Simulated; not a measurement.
# AlH4+ (triplet): wave-function methods side by side at distance Al1–H5 = 1.867 Å, cc-pVDZ, part 2 of 2

Gaussian basis; cc-pVDZ, core rule «outside noble gas», up to 5 orbitals frozen.

### Step 9. CASSCF and MRCISD+Q, 4 electrons in 4 orbitals

Contents of in.yaml:

```yaml
crystal:
  periodic: [false, false, false]
  atoms:
    - {symbol: Al, position_ang: [-0.002521, 0.005595, 0.002475]}
    - {symbol: H, position_ang: [0.618660, 1.416024, 0.628391]}
    - {symbol: H, position_ang: [-0.627474, -1.401821, 0.631409]}
    - {symbol: H, position_ang: [-0.632415, 1.409116, -0.630224]}
    - {symbol: H, position_ang: [0.708703, -1.573085, -0.695823]}
basis:
  gaussian: {orbitals: cc-pVDZ}
total_charge: 1
magnetization: {spin_polarized: false, initial_magnetization: 2}
correlation: {method: fic_mrcisd_q, electrons: outside_noble_gas, active_space: {window: {electrons: 4, orbitals: 4}}}
```

Command:

```sh
dft run in.yaml --threads 1 --pin off --events-out ev --progress --plain --max-ram 2393MiB
```

Standard output, shortened:

```text
Functional definition: HF
  name "HF"
  cite "Fock, Z. Phys. 61, 126 (1930) doi:10.1007/BF01340294"
  parent pbe
[...]
351 factors; integrals over basis functions are off by at most 2.3e-3 eV
[...]
mean field -6632.79892827 eV, -243.7508647415 hartree, gradient 8.3e-7 eV, S^2 2.000000; 0 other end points of the search recorded, 0 dependent functions left out
reference -6632.79892827 eV, -243.7508647415 hartree; 9, 7 occupied and 29, 31 virtual orbitals, 351 factors
state -6633.33281082 eV, -243.7704845631 hartree
contracted CI cycle   1: correlation 0.00000000 eV, 0.0000000000 hartree, residual 1.03e1 eV
contracted CI cycle   2: correlation -2.08411293 eV, -0.0765897376 hartree, residual 2.14e0 eV
contracted CI cycle   3: correlation -2.18599695 eV, -0.0803339060 hartree, residual 6.25e-1 eV
contracted CI cycle   4: correlation -2.19590219 eV, -0.0806979172 hartree, residual 2.18e-1 eV
contracted CI cycle   5: correlation -2.19701710 eV, -0.0807388894 hartree, residual 7.58e-2 eV
contracted CI cycle   6: correlation -2.19715925 eV, -0.0807441130 hartree, residual 3.02e-2 eV
contracted CI cycle   7: correlation -2.19717904 eV, -0.0807448406 hartree, residual 8.92e-3 eV
contracted CI cycle   8: correlation -2.19718094 eV, -0.0807449104 hartree, residual 3.27e-3 eV
contracted CI cycle   9: correlation -2.19718121 eV, -0.0807449200 hartree, residual 1.30e-3 eV
contracted CI cycle  10: correlation -2.19718125 eV, -0.0807449218 hartree, residual 5.46e-4 eV
state -6633.33281082 eV, -243.7704845631 hartree; corrected -6635.67046227 eV, -243.8563916696 hartree
Total energy: -6635.67046227 eV, -243.8563916696 hartree
```

Wall time 0.69 s (1 thread of Arm Neoverse V1, shared host).

From the report: 18 determinants; active occupations 1.97, 1.00, 1.00, 0.03.

### Step 10. CASSCF and NEVPT2, 4 electrons in 4 orbitals

in.yaml: that of step 9 with these lines changed.

```diff
@@ -12,2 +12,2 @@
 magnetization: {spin_polarized: false, initial_magnetization: 2}
-correlation: {method: fic_mrcisd_q, electrons: outside_noble_gas, active_space: {window: {electrons: 4, orbitals: 4}}}
+correlation: {method: sc_nevpt2, electrons: outside_noble_gas, active_space: {window: {electrons: 4, orbitals: 4}}}
```

The command is unchanged.

Standard output:

```text
Functional definition: HF
  name "HF"
  cite "Fock, Z. Phys. 61, 126 (1930) doi:10.1007/BF01340294"
  parent pbe
  exchange = exact_x
  correlation = 0
351 factors; integrals over basis functions are off by at most 2.3e-3 eV
mean field evaluation 1: about -6632.2575 eV, gradient 7.4e0 eV
mean field evaluation 2: about -6632.2593 eV, gradient 7.4e0 eV
mean field evaluation 4: about -6632.7655 eV, gradient 6.7e-1 eV
mean field evaluation 8: about -6632.7989 eV, gradient 8.8e-2 eV
mean field -6632.79892827 eV, -243.7508647415 hartree, gradient 8.3e-7 eV, S^2 2.000000; 0 other end points of the search recorded, 0 dependent functions left out
reference -6632.79892827 eV, -243.7508647415 hartree; 9, 7 occupied and 29, 31 virtual orbitals, 351 factors
state -6633.33281082 eV, -243.7704845631 hartree
state -6633.33281082 eV, -243.7704845631 hartree; corrected -6634.99408794 eV, -243.8315353714 hartree
Total energy: -6634.99408794 eV, -243.8315353714 hartree
```

Wall time 0.42 s (1 thread of Arm Neoverse V1, shared host).

From the report: 18 determinants; active occupations 1.97, 1.00, 1.00, 0.03.

### Step 11. CASSCF and MRCISD+Q, 6 electrons in 8 orbitals

in.yaml: that of step 10 with these lines changed.

```diff
@@ -12,2 +12,2 @@
 magnetization: {spin_polarized: false, initial_magnetization: 2}
-correlation: {method: sc_nevpt2, electrons: outside_noble_gas, active_space: {window: {electrons: 4, orbitals: 4}}}
+correlation: {method: fic_mrcisd_q, electrons: outside_noble_gas, active_space: {window: {electrons: 6, orbitals: 8}, shells: [{species: Al, l: s, shell: 3}, {species: Al, l: p, shell: 3}, {species: H, l: s, shell: 1}]}}
```

Launched as before.

Standard output, shortened:

```text
Functional definition: HF
  name "HF"
  cite "Fock, Z. Phys. 61, 126 (1930) doi:10.1007/BF01340294"
  parent pbe
[...]
723 factors; integrals over basis functions are off by at most 2.1e-7 eV
[...]
mean field -6632.79898484 eV, -243.7508668204 hartree, gradient 8.5e-7 eV, S^2 2.000000; 0 other end points of the search recorded, 0 dependent functions left out
reference -6632.79898484 eV, -243.7508668204 hartree; 9, 7 occupied and 29, 31 virtual orbitals, 723 factors
state -6634.40183353 eV, -243.8097704232 hartree
contracted CI cycle   1: correlation 0.00000000 eV, 0.0000000000 hartree, residual 8.11e0 eV
contracted CI cycle   2: correlation -1.15745484 eV, -0.0425356807 hartree, residual 1.66e0 eV
contracted CI cycle   3: correlation -1.20819484 eV, -0.0444003416 hartree, residual 4.12e-1 eV
contracted CI cycle   4: correlation -1.21085357 eV, -0.0444980479 hartree, residual 8.55e-2 eV
contracted CI cycle   5: correlation -1.21096572 eV, -0.0445021695 hartree, residual 1.96e-2 eV
contracted CI cycle   6: correlation -1.21097229 eV, -0.0445024107 hartree, residual 4.43e-3 eV
contracted CI cycle   7: correlation -1.21097260 eV, -0.0445024224 hartree, residual 1.04e-3 eV
state -6634.40183353 eV, -243.8097704232 hartree; corrected -6635.64605185 eV, -243.8554946029 hartree
Total energy: -6635.64605185 eV, -243.8554946029 hartree
Checks for a lower state left out: starts, orbital_swaps
```

It took 3.2 s on 1 thread of Arm Neoverse V1, shared host.

From the report: 1,560 determinants; active occupations 1.96, 1.94, 1.00, 1.00, 0.05, 0.02, 0.01, 0.01.

### Step 12. CASSCF and NEVPT2, 6 electrons in 8 orbitals

in.yaml: that of step 11 with these lines changed.

```diff
@@ -12,2 +12,2 @@
 magnetization: {spin_polarized: false, initial_magnetization: 2}
-correlation: {method: fic_mrcisd_q, electrons: outside_noble_gas, active_space: {window: {electrons: 6, orbitals: 8}, shells: [{species: Al, l: s, shell: 3}, {species: Al, l: p, shell: 3}, {species: H, l: s, shell: 1}]}}
+correlation: {method: sc_nevpt2, electrons: outside_noble_gas, active_space: {window: {electrons: 6, orbitals: 8}, shells: [{species: Al, l: s, shell: 3}, {species: Al, l: p, shell: 3}, {species: H, l: s, shell: 1}]}}
```

Same command.

Standard output:

```text
Functional definition: HF
  name "HF"
  cite "Fock, Z. Phys. 61, 126 (1930) doi:10.1007/BF01340294"
  parent pbe
  exchange = exact_x
  correlation = 0
723 factors; integrals over basis functions are off by at most 2.1e-7 eV
mean field evaluation 1: about -6632.2573 eV, gradient 7.4e0 eV
mean field evaluation 2: about -6632.2593 eV, gradient 7.4e0 eV
mean field evaluation 4: about -6632.7656 eV, gradient 6.7e-1 eV
mean field evaluation 8: about -6632.7989 eV, gradient 8.8e-2 eV
mean field -6632.79898484 eV, -243.7508668204 hartree, gradient 8.5e-7 eV, S^2 2.000000; 0 other end points of the search recorded, 0 dependent functions left out
reference -6632.79898484 eV, -243.7508668204 hartree; 9, 7 occupied and 29, 31 virtual orbitals, 723 factors
state -6634.40183353 eV, -243.8097704232 hartree
state -6634.40183353 eV, -243.8097704232 hartree; corrected -6635.25999695 eV, -243.8413073470 hartree
Total energy: -6635.25999695 eV, -243.8413073470 hartree
Checks for a lower state left out: starts, orbital_swaps
```

Run time: 2.4 s. Hardware: 1 thread of Arm Neoverse V1, shared host.

From the report: 1,560 determinants; active occupations 1.96, 1.94, 1.00, 1.00, 0.05, 0.02, 0.01, 0.01.

### Step 13. Full CI

in.yaml: that of step 12 with these lines changed.

```diff
@@ -12,2 +12,2 @@
 magnetization: {spin_polarized: false, initial_magnetization: 2}
-correlation: {method: sc_nevpt2, electrons: outside_noble_gas, active_space: {window: {electrons: 6, orbitals: 8}, shells: [{species: Al, l: s, shell: 3}, {species: Al, l: p, shell: 3}, {species: H, l: s, shell: 1}]}}
+correlation: {method: fci, electrons: outside_noble_gas}
```

Same command.

Standard output:

```text
Functional definition: HF
  name "HF"
  cite "Fock, Z. Phys. 61, 126 (1930) doi:10.1007/BF01340294"
  parent pbe
  exchange = exact_x
  correlation = 0
723 factors; integrals over basis functions are off by at most 2.1e-7 eV
mean field evaluation 1: about -6632.2573 eV, gradient 7.4e0 eV
mean field evaluation 2: about -6632.2593 eV, gradient 7.4e0 eV
mean field evaluation 4: about -6632.7656 eV, gradient 6.7e-1 eV
mean field evaluation 8: about -6632.7989 eV, gradient 8.8e-2 eV
mean field -6632.79898484 eV, -243.7508668204 hartree, gradient 8.5e-7 eV, S^2 2.000000; 0 other end points of the search recorded, 0 dependent functions left out
mean field evaluation 16: about -6632.9941 eV, gradient 2.7e0 eV
5 core orbitals not correlated: weight in the atoms' cores, before any rotation towards them, 1.000 or more for the frozen orbitals, at most 0.000 for the correlated occupied ones
reference -6632.79898484 eV, -243.7508668204 hartree; 4, 2 occupied and 29, 31 virtual orbitals, 723 factors
state -6635.65776016 eV, -243.8559248754 hartree
Total energy: -6635.65776016 eV, -243.8559248754 hartree
```

Run time: 1.8 min. Hardware: 1 thread of Arm Neoverse V1, shared host; peak memory 1.4 GiB.

From the report: 14,883,000 determinants, symmetry A''.

### Step 14. Natural occupations

Natural occupations of the FCI state about the gap (report; correlated orbitals 1 to 10): 1.948, 1.926, 0.995, 0.995, 0.042, 0.018, 0.017, 0.017, 0.007, 0.006. The count of effectively unpaired electrons, Σ n²(2 − n)², is 2.04; a single determinant of this spin has 2.

### Step 15. The ladder

The yardstick is full CI for this spin, exact in this basis with these frozen cores. Rows without a time come out of other runs: HF, MP2 and CCSD of CCSD(T), CCSDT of CCSDT(Q), CASSCF and MRCISD of the multireference runs. The times of RCCSD(T), UCCSD(T) include forces.

Differences are taken before rounding.

| method | energy from the lowest RHF (meV) | from FCI (meV) | time |
| --- | --- | --- | --- |
| RHF | 0.0 | +2858.8 |  |
| UHF | -339.5 | +2519.3 |  |
| RMP2 | -2068.0 | +790.8 |  |
| UMP2 | -2066.3 | +792.6 |  |
| CISD | -2705.4 | +153.4 | 0.6 s |
| RCCSD | -2783.8 | +75.0 |  |
| UCCSD | -2792.0 | +66.9 |  |
| RCCSD(T) | -2835.4 | +23.4 | 1.2 s |
| UCCSD(T) | -2836.0 | +22.8 | 1.3 s |
| BCCD(T) | -2836.1 | +22.8 | 0.72 s |
| RCCSDT | -2857.3 | +1.5 |  |
| UCCSDT | -2857.5 | +1.3 |  |
| RCCSDT(Q) | -2858.4 | +0.5 | 6.5 s |
| UCCSDT(Q) | -2858.6 | +0.3 | 6 s |
| CASSCF pair | -533.9 | +2324.9 |  |
| NEVPT2 pair | -2195.2 | +663.7 | 0.42 s |
| MRCISD pair | -2731.1 | +127.8 |  |
| MRCISD+Q pair | -2871.5 | -12.7 | 0.69 s |
| CASSCF valence | -1602.9 | +1255.9 |  |
| NEVPT2 valence | -2461.1 | +397.8 | 2.4 s |
| MRCISD valence | -2813.9 | +45.0 |  |
| MRCISD+Q valence | -2847.1 | +11.7 | 3.2 s |
| FCI | -2858.8 | 0 | 1.8 min |

Among the levels timed on like hardware and quicker than the yardstick, those that no quicker one beats, quickest first: NEVPT2 pair (0.42 s, +663.7 meV); CISD (0.6 s, +153.4 meV); MRCISD+Q pair (0.69 s, -12.7 meV); MRCISD+Q valence (3.2 s, +11.7 meV); UCCSDT(Q) (6 s, +0.3 meV).

### Step 16. What came out

What follows sums up all 2 parts.

```
                         quantity                                                                                               value
         FCI below the RHF energy                                                                                          -2.8588 eV
                    RMP2 from FCI                                                                                          +790.8 meV
                    UMP2 from FCI                                                                                          +792.6 meV
                   RCCSD from FCI                                                                                           +75.0 meV
                RCCSD(T) from FCI                                                                                           +23.4 meV
                UCCSD(T) from FCI                                                                                           +22.8 meV
               RCCSDT(Q) from FCI                                                                                            +0.5 meV
               UCCSDT(Q) from FCI                                                                                            +0.3 meV
             NEVPT2 pair from FCI                                                                                          +663.7 meV
           MRCISD+Q pair from FCI                                                                                           -12.7 meV
          NEVPT2 valence from FCI                                                                                          +397.8 meV
levels within 1 kcal/mol (43 meV)  RCCSD(T), UCCSD(T), BCCD(T), RCCSDT, UCCSDT, RCCSDT(Q), UCCSDT(Q), MRCISD+Q pair, MRCISD+Q valence
                    T1 diagnostic                                                                                               0.043
   effectively unpaired electrons                                                                                                2.04
```

In words: RCCSD(T) lands +23.4 meV from the yardstick (0.8 % of the correlation energy). MRCISD+Q pair falls below full CI: the +Q correction isn't variational, and the cores differ from full CI's. The occupations are near whole numbers, but T1 = 0.043 shows that the orbitals relax strongly. Of the multireference levels listed MRCISD+Q valence comes nearest in total energy (+11.7 meV), which doesn't show that its space is the better one. These misses are within one basis, not against nature; the frozen cores of restricted and unrestricted runs differ, which can shift their rows.

For cost: UCCSDT(Q) gets within 0.3 meV in 6 s, where FCI took 1.8 min; the quickest level in the cost chart, NEVPT2 pair, takes 0.42 s and misses by 663.7 meV.
